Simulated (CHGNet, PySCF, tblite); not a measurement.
## Zinc-blende GaP, lattice parameter a

Reference value: 5.439 Å (measured, static lattice: zero-point anharmonic expansion removed; as tabulated in Mejia-Rodriguez and Trickey (2018), arXiv:1807.09216).

Question: What do GFN1-xTB, CHGNet 0.3.0, PBE, Hartree–Fock, MP2 give, and how far is each from the reference?

Answer: 
```csv
level (code),value (Å),error (%)
GFN1-xTB (tblite),5.658,+4.03
CHGNet 0.3.0,5.502,+1.16
PBE (PySCF),5.520 ± 0.02,+1.49
Hartree–Fock (PySCF),5.544 ± 0.02,+1.93
MP2 (PySCF),5.493 ± 0.02,+0.99
```

MP2 (+0.99 %) has the smallest printed error, but its lead isn't resolved: CHGNet 0.3.0 lies inside its ± bar, and PBE's bar overlaps with it. Farthest off among them: GFN1-xTB (+4.03 %). No ranked level lands within 0.3 %. Even the nearest is off by 0.99 %. All 5 levels lie above the reference.

A ± on a computed value is a rough bar: the spread of its extrapolation, a floor set from checks against published values, or a statistical error. MP2: the Ga 3d shell is left out of the correlation, and the ± doesn't cover what this moves. GFN1-xTB: the method was fitted mainly to molecules. GFN1-xTB: the gap of the solid is closed in this run. GFN1-xTB: the run uses a supercell at the zone centre in place of a k mesh.

Machine-learned potentials (CHGNet 0.3.0) are trained on DFT data: a solid inside that data is no test of them.

Differences are worked out from the printed values.
